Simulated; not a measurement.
Property card for BaSnO3

BaSnO3:
```
CELL_PARAMETERS angstrom
      4.12136     0.00000     0.00000
      0.00000     4.12136     0.00000
      0.00000     0.00000     4.12136
ATOMIC_POSITIONS crystal
  Ba 0.00000 0.00000 0.00000
  Sn 0.50000 0.50000 0.50000
  O  0.00000 0.50000 0.50000
  O  0.50000 0.50000 0.00000
  O  0.50000 0.00000 0.50000
```

Space group Pm-3m (No. 221), cubic perovskite; conventional cell a = b = c = 4.121 Å, α = β = γ = 90.00°.

Method: HSE06 (plane waves, PAW). Geometry: relaxed at this level of theory. Other levels are named where they apply.

Cell and energy:

```
Property              Value
---------------  ----------
Volume per atom    14.00 Å³
Density          7.21 g/cm³
```

Electronic structure:

```
Item                                                                                               Value
----------------------------------------  --------------------------------------------------------------
Band gap                                                                              2.61 eV (indirect)
Valence-band maximum                                                                                at R
Conduction-band minimum                                                                             at Γ
Smallest direct gap on the standard path                                                         3.05 eV
Gap with spin–orbit coupling              2.61 eV (at the special points and the edges found without it)
```

Mechanics:

```
Property                                Value
----------------------------------  ---------
Bulk modulus (Birch–Murnaghan fit)  1590 kbar
Pressure derivative B′                    4.8
```

Charges:

```
Quantity                              Result
-------------  -----------------------------
Bader charges  Ba +1.60, Sn +2.60, O -1.40 e
```

Measured values beside these (the calculation is for a static lattice, so differences also hold thermal and zero-point effects unless the basis says static lattice):

| quantity | measured | HSE06 | basis and source |
|---|---|---|---|
| gap (eV) | 2.95 | 2.61 (2.61 with spin–orbit coupling) | indirect, from the absorption edge of a single crystal; temperature not stated; as given in Hyung Joon Kim, Useong Kim, Tai Hoon Kim et al., Physical Review B (2012), arXiv:1207.0764 |
| a (Å) | 4.116 | 4.121 | temperature not stated; as given in Woong-Jhae Lee, Hyung Joon Kim, Jeonghun Kang et al., Annual Review of Materials Research (2017), arXiv:1707.09778 |

The HSE06 relaxation kept the symmetry of its start. The hybrid was solved on a coarse mesh, the path and, where they were found, the r²SCAN edge points; its band edges are the extreme levels among these. Scalar-relativistic: spin–orbit coupling is off unless named, which matters more the heavier the elements.

Potentials: the later of the program's two PAW sets.
